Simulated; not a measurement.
# SiH4 (singlet): one geometry, many settings at distance H1–H2 along a hydrogen transfer = 0.930 Å

What do other methods and options give for SiH4 (singlet) at this geometry, and how long do they take?

Program: an electronic-structure code, Gaussian basis. Level of theory: the settings change from run to run. These are calculated values, not measurements.

8 further runs of the same task are left out: 6 that didn't finish, 2 set aside as unsound or not needed.

## (1) The geometry

The geometry derives from fragments relaxed apart (PBE0/def2-TZVP) and kept rigid, so it is no stationary point. A hydrogen atom is moved between rigid fragments.

5 atoms, charge 0, spin multiplicity 1.

Atoms are counted from 1 here; the program's logs count them from 0.

Bond lengths: Si3–H4 1.526 Å, Si3–H5 1.526 Å. Angles: H4–Si3–H5 91.2°.

Coordinates:

```mol
H4Si
  3D, bonds by distance, orders not assigned

  5  2  0  0  0  0  0  0  0  0999 V2000
   -2.7237    0.0549    0.0000 H   0  0
   -1.7937    0.0549    0.0000 H   0  0
    0.1103    0.0549    0.0000 Si  0  0
    0.7224   -0.8194    1.0900 H   0  0
    0.7224   -0.8194   -1.0900 H   0  0
  3  4  8  0
  3  5  8  0
M  END
```

## (2) MP2 on UHF/6-31G

Contents of in.yaml:

```yaml
crystal:
  periodic: [false, false, false]
  atoms:
    - {symbol: H, position_ang: [-2.723731, 0.054876, 0.000000]}
    - {symbol: H, position_ang: [-1.793731, 0.054876, 0.000000]}
    - {symbol: Si, position_ang: [0.110269, 0.054876, 0.000000]}
    - {symbol: H, position_ang: [0.722449, -0.819409, 1.090012]}
    - {symbol: H, position_ang: [0.722449, -0.819409, -1.090012]}
basis:
  gaussian: {orbitals: 6-31G}
magnetization: {spin_polarized: true, initial_magnetization: 0}
correlation: {method: mp2, electrons: outside_noble_gas}
accuracy: high
```

On the command line:

```bash
$ dft run in.yaml --threads 1 --pin off --events-out ev --progress --plain --max-ram 2393MiB
```

The log of the run:

```text
Functional definition: HF
  name "HF"
  cite "Fock, Z. Phys. 61, 126 (1930) doi:10.1007/BF01340294"
  parent pbe
  exchange = exact_x
  correlation = 0
463 factors; integrals over basis functions are off by at most 4.9e-9 eV
mean field evaluation 1: about -7919.7062 eV, gradient 5.1e0 eV
mean field evaluation 2: about -7919.7067 eV, gradient 5.1e0 eV
mean field evaluation 4: about -7920.0461 eV, gradient 2.5e-1 eV
mean field evaluation 8: about -7920.0473 eV, gradient 5.1e-7 eV
mean field evaluation 16: about -7919.9971 eV, gradient 1.7e0 eV
mean field -7920.17387430 eV, -291.0610213940 hartree, gradient 2.0e-8 eV, S^2 0.470777; 1 other end points of the search recorded, 0 dependent functions left out
5 core orbitals not correlated: weight in the atoms' cores, before any rotation towards them, 1.000 or more for the frozen orbitals, at most 0.000 for the correlated occupied ones
reference -7920.17387430 eV, -291.0610213940 hartree; 4, 4 occupied and 12, 12 virtual orbitals, 463 factors
second order -1.62641342 eV of doubles, -0.00000000 eV of singles
Total energy: -7921.80028772 eV, -291.1207909845 hartree
```

Run time: 0.24 s. Hardware: 1 thread of Arm Neoverse V1, shared host.

From the report: ⟨S²⟩ of the determinant 0.471 (pure singlet: 0.00).

## (3) NEVPT4(SD)(4,5)/6-31G

in.yaml, as its differences from that of step 2:

```diff
@@ -10,4 +10,2 @@
   gaussian: {orbitals: 6-31G}
-magnetization: {spin_polarized: true, initial_magnetization: 0}
-correlation: {method: mp2, electrons: outside_noble_gas}
-accuracy: high
+correlation: {method: fic_nevpt4_sd, electrons: valence, active_space: {window: {electrons: 4, orbitals: 5}}}
```

Launched as before.

The log of the run:

```text
Functional definition: HF
  name "HF"
  cite "Fock, Z. Phys. 61, 126 (1930) doi:10.1007/BF01340294"
  parent pbe
  exchange = exact_x
  correlation = 0
268 factors; integrals over basis functions are off by at most 6.9e-4 eV
mean field evaluation 1: about -7919.7064 eV, gradient 7.2e0 eV
mean field evaluation 2: about -7919.7067 eV, gradient 7.2e0 eV
mean field evaluation 4: about -7920.0461 eV, gradient 3.5e-1 eV
mean field evaluation 8: about -7920.0472 eV, gradient 1.1e-6 eV
mean field -7920.04724125 eV, -291.0563677151 hartree, gradient 2.7e-6 eV, S^2 0.000000; 0 other end points of the search recorded, 0 dependent functions left out; unrestricted orbitals would lower it
reference -7920.04724125 eV, -291.0563677151 hartree; 9, 9 occupied and 12, 12 virtual orbitals, 268 factors
state -7921.22497062 eV, -291.0996484712 hartree
state -7921.22497062 eV, -291.0996484712 hartree; corrected -7922.54445595 eV, -291.1481386628 hartree
state -7921.17897579 eV, -291.0979581924 hartree
state -7921.17897579 eV, -291.0979581924 hartree; corrected -7922.57290086 eV, -291.1491839937 hartree
state -7921.17897579 eV, -291.0979581924 hartree; corrected -7922.57290086 eV, -291.1491839937 hartree
WARN: the results are in doubt because another end's mean lies 0.046 eV lower, and its corrected mean 0.028 eV higher
Total energy: -7922.57290086 eV, -291.1491839937 hartree
In doubt: another end's mean lies 0.046 eV lower, and its corrected mean 0.028 eV higher
```

Wall time 0.63 s (1 thread of Arm Neoverse V1, shared host).

From the report: 100 determinants; active occupations 1.97, 1.96, 0.04, 0.03, 0.00. Mind the lines of doubt at the end of the log.

## (4) BCCD(T) on RHF/6-31G

in.yaml, as its differences from that of step 3:

```diff
@@ -10,2 +10,5 @@
   gaussian: {orbitals: 6-31G}
-correlation: {method: fic_nevpt4_sd, electrons: valence, active_space: {window: {electrons: 4, orbitals: 5}}}
+magnetization: {spin_polarized: false}
+correlation: {method: bccd_t, electrons: valence, diis_vectors: 4}
+accuracy: high
+output: {forces: true}
```

Same command.

The log of the run:

```text
Functional definition: HF
  name "HF"
  cite "Fock, Z. Phys. 61, 126 (1930) doi:10.1007/BF01340294"
  parent pbe
  exchange = exact_x
  correlation = 0
463 factors; integrals over basis functions are off by at most 4.9e-9 eV
mean field evaluation 1: about -7919.7062 eV, gradient 7.2e0 eV
mean field evaluation 2: about -7919.7067 eV, gradient 7.2e0 eV
mean field evaluation 4: about -7920.0462 eV, gradient 3.5e-1 eV
mean field evaluation 8: about -7920.0473 eV, gradient 5.6e-7 eV
mean field evaluation 16: about -7920.0456 eV, gradient 3.5e-1 eV
mean field -7920.04729155 eV, -291.0563695637 hartree, gradient 2.9e-8 eV, S^2 0.000000; 0 other end points of the search recorded, 0 dependent functions left out; unrestricted orbitals would lower it
5 core orbitals not correlated: weight in the atoms' cores, before any rotation towards them, 1.000 or more for the frozen orbitals, at most 0.000 for the correlated occupied ones
reference -7920.04729155 eV, -291.0563695637 hartree; 4, 4 occupied and 12, 12 virtual orbitals, 463 factors
second order -1.83727115 eV of doubles, -0.00000000 eV of singles
cycle   1  -2.34184737 eV  change   -5.0e-1 eV  update   6.9e-2
cycle   2  -2.63451198 eV  change   -2.9e-1 eV  update   3.4e-2
cycle   3  -2.64972264 eV  change   -1.5e-2 eV  update   1.2e-2
cycle   4  -2.65525367 eV  change   -5.5e-3 eV  update   5.3e-3
cycle   5  -2.65578132 eV  change   -5.3e-4 eV  update   2.1e-3
cycle   6  -2.65520787 eV  change    5.7e-4 eV  update   6.8e-4
cycle   7  -2.65521393 eV  change   -6.1e-6 eV  update   3.0e-4
cycle   8  -2.65526483 eV  change   -5.1e-5 eV  update   1.3e-4
cycle   9  -2.65529862 eV  change   -3.4e-5 eV  update   7.0e-5
cycle  10  -2.65524940 eV  change    4.9e-5 eV  update   3.3e-5
cycle  11  -2.65523183 eV  change    1.8e-5 eV  update   1.3e-5
cycle  12  -2.65522613 eV  change    5.7e-6 eV  update   6.8e-6
cycle  13  -2.65522595 eV  change    1.9e-7 eV  update   3.1e-6
cycle  14  -2.65522433 eV  change    1.6e-6 eV  update   1.3e-6
cycle  15  -2.65522312 eV  change    1.2e-6 eV  update   4.3e-7
cycle  16  -2.65522262 eV  change    5.0e-7 eV  update   1.8e-7
cycle  17  -2.65522253 eV  change    9.2e-8 eV  update   9.0e-8
cycle  18  -2.65522250 eV  change    2.7e-8 eV  update   4.9e-8
cycle  19  -2.65522246 eV  change    3.9e-8 eV  update   3.8e-8
cycle  20  -2.65522246 eV  change   -1.8e-9 eV  update   2.7e-8
cycle  21  -2.65522202 eV  change    4.4e-7 eV  update   1.7e-7
cycle  22  -2.65522187 eV  change    1.5e-7 eV  update   9.1e-8
cycle  23  -2.65522174 eV  change    1.3e-7 eV  update   4.5e-8
cycle  24  -2.65522174 eV  change    4.7e-9 eV  update   2.0e-8
cycle  25  -2.65522173 eV  change    1.3e-8 eV  update   1.4e-8
cycle  26  -2.65522172 eV  change    1.8e-9 eV  update   4.6e-9
cycle  27  -2.65522172 eV  change    1.6e-9 eV  update   1.5e-9
cycle  28  -2.65522172 eV  change   6.9e-10 eV  update  4.4e-10
perturbative correction -0.03157256 eV, -0.0011602703 hartree
the calculation of the forces begins
Total energy: -7922.73408584 eV, -291.1551074325 hartree
Atom 0 at    -2.723731     0.054876     0.000000 Å, force     2.418871    -0.331758     0.000000 eV/Å
Atom 1 at    -1.793731     0.054876     0.000000 Å, force    -3.330046     0.196175    -0.000000 eV/Å
Atom 2 at     0.110269     0.054876     0.000000 Å, force     0.949421     1.006643     0.000000 eV/Å
Atom 3 at     0.722449    -0.819409     1.090012 Å, force    -0.019123    -0.435531     0.610288 eV/Å
Atom 4 at     0.722449    -0.819409    -1.090012 Å, force    -0.019123    -0.435531    -0.610288 eV/Å
Dipole moment:    -0.034356    -0.091872     0.000000 e Å
```

Wall time 0.63 s (1 thread of Arm Neoverse V1, shared host).

From the report: correlation -2.6868 eV; largest double amplitude 0.14.

## (5) CCSD/def2-SVP

in.yaml, as its differences from that of step 4:

```diff
@@ -9,6 +9,7 @@
 basis:
-  gaussian: {orbitals: 6-31G}
+  gaussian: {orbitals: def2-SVP}
 magnetization: {spin_polarized: false}
-correlation: {method: bccd_t, electrons: valence, diis_vectors: 4}
-accuracy: high
+hamiltonian: {xc: {name: r2SCAN}}
+correlation: {method: ccsd, electrons: valence}
+scf: {lower_state_search: light}
 output: {forces: true}
```

Launched as before.

The log of the run:

```text
Functional definition: r2SCAN
  name "r2SCAN"
  cite "Furness, Kaplan, Ning, Perdew & Sun, J. Phys. Chem. Lett. 11, 8208 (2020) doi:10.1021/acs.jpclett.0c02405"
  cite "Furness, Kaplan, Ning, Perdew & Sun, J. Phys. Chem. Lett. 11, 9248 (2020) doi:10.1021/acs.jpclett.0c03077"
  parent r2scan
  parameter k0 = 0.174
  parameter k1 = 0.065
  parameter a1 = 4.9479
  exchange = r2scan_x(k0 = k0, k1 = k1, a1 = a1)
  correlation = r2scan_c
376 factors; integrals over basis functions are off by at most 1.5e-3 eV
mean field evaluation 1: about -7935.1781 eV, gradient 9.6e0 eV
mean field evaluation 2: about -7935.1761 eV, gradient 9.6e0 eV
mean field evaluation 4: about -7935.4820 eV, gradient 4.8e0 eV
mean field evaluation 8: about -7935.6453 eV, gradient 4.2e-2 eV
mean field evaluation 16: about -7935.6453 eV, gradient 9.3e-7 eV
mean field -7935.64526653 eV, -291.6295845716 hartree, gradient 9.3e-7 eV, S^2 0.000000; 0 other end points of the search recorded, 0 dependent functions left out; unrestricted orbitals would lower it
5 core orbitals not correlated: weight in the atoms' cores, before any rotation towards them, 1.000 or more for the frozen orbitals, at most 0.000 for the correlated occupied ones
reference -7918.66164914 eV, -291.0054481442 hartree; 4, 4 occupied and 29, 29 virtual orbitals, 376 factors
second order -3.51850622 eV of doubles, -0.18263283 eV of singles
cycle   1  -4.28473241 eV  change   -5.9e-1 eV  update   6.7e-2
cycle   2  -4.54320121 eV  change   -2.6e-1 eV  update   2.9e-2
cycle   3  -4.57588864 eV  change   -3.3e-2 eV  update   1.1e-2
cycle   4  -4.57815917 eV  change   -2.3e-3 eV  update   5.1e-3
cycle   5  -4.57826157 eV  change   -1.0e-4 eV  update   1.8e-3
cycle   6  -4.57773658 eV  change    5.2e-4 eV  update   7.1e-4
cycle   7  -4.57782118 eV  change   -8.5e-5 eV  update   2.9e-4
cycle   8  -4.57784466 eV  change   -2.3e-5 eV  update   1.5e-4
cycle   9  -4.57781456 eV  change    3.0e-5 eV  update   7.8e-5
cycle  10  -4.57781942 eV  change   -4.9e-6 eV  update   3.8e-5
cycle  11  -4.57782483 eV  change   -5.4e-6 eV  update   1.3e-5
cycle  12  -4.57782375 eV  change    1.1e-6 eV  update   4.4e-6
the calculation of the forces begins
Total energy: -7923.23947288 eV, -291.1736800639 hartree
Atom 0 at    -2.723731     0.054876     0.000000 Å, force     2.473183    -0.333908    -0.000000 eV/Å
Atom 1 at    -1.793731     0.054876     0.000000 Å, force    -3.276455     0.201724    -0.000000 eV/Å
Atom 2 at     0.110269     0.054876     0.000000 Å, force     1.407984     0.186946     0.000000 eV/Å
Atom 3 at     0.722449    -0.819409     1.090012 Å, force    -0.302356    -0.027381     0.044681 eV/Å
Atom 4 at     0.722449    -0.819409    -1.090012 Å, force    -0.302356    -0.027381    -0.044681 eV/Å
Dipole moment:    -0.052423    -0.021587    -0.000000 e Å
```

Run time: 2.6 s. Hardware: 1 thread of Arm Neoverse V1, shared host.

From the report: correlation -4.5778 eV; T1 0.020; largest double amplitude 0.14. The orbitals are Kohn-Sham ones, so correlation energy and T1 don't compare with those on Hartree-Fock orbitals.

## (6) The runs in one table

Where basis and cores are those of an earlier FCI/6-31G run (-7922.7476 eV), and the state is the same kind, the miss against it is given. † marks a result that the program doubts.

```tsv
level	correlated	functions	energy (eV)	from FCI (meV)	time
MP2 on UHF/6-31G	outside noble gas	21	-7921.8003	947.3	0.24 s
NEVPT4(SD)(4,5)/6-31G †	valence	21	-7922.5729		0.63 s
BCCD(T) on RHF/6-31G	valence	21	-7922.7341	13.5	0.63 s
CCSD/def2-SVP (on r2SCAN orbitals)	valence	38	-7923.2395		2.6 s
```

## (7) Results

| quantity | value |
| --- | --- |
| runs | 4 |
| quickest | MP2 on UHF/6-31G, 0.24 s |
| slowest | CCSD/def2-SVP (on r2SCAN orbitals), 2.6 s |

What this shows: Total energies in different bases, with other cores or another treatment of relativity can't be set against each other. CCSD/def2-SVP (on r2SCAN orbitals) took 11 times as long as MP2 on UHF/6-31G; the jobs differ in more than the method. Among the correlated runs with a miss given, it spans +13 to +947 meV.
